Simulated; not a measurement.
According to DFT-PBE with PAW potentials, FeAs$_{2}$ in the orthorhombic phase (Pnnm; Fe on 2a, As on 4g) relaxes to a = 5.303 Å, b = 5.989 Å, c = 2.887 Å. Fe has 6 nearest neighbours from 2.36 Å (octahedral). Against the elements it lies at -0.26 eV/atom, with no fitted shifts.

The Kohn–Sham gap is 0.27 eV (indirect).

Measured, for comparison: gap (eV) 0.22 [transport: resistivity; temperature not stated; as given in A. Pishtshev, P. Rubin, Physical review. B. (2016), arXiv:1603.02958] against 0.27 (no spin–orbit coupling). The calculation is for a static lattice.

The workflow started from a Materials Project entry (that database holds measured and hypothetical structures alike); the Crystallography Open Database files this formula in space group No. 58, but the cells were not matched. Its standing as an ambient phase is unchecked. Symmetry was held in the PBE relaxation; its stability against distortions is not shown here. No spin polarisation was allowed. The references are the lowest solids computed at this level, not always the standard phases. Spin–orbit coupling is left out wherever it is not named.

Potentials: the later of the program's two PAW sets.
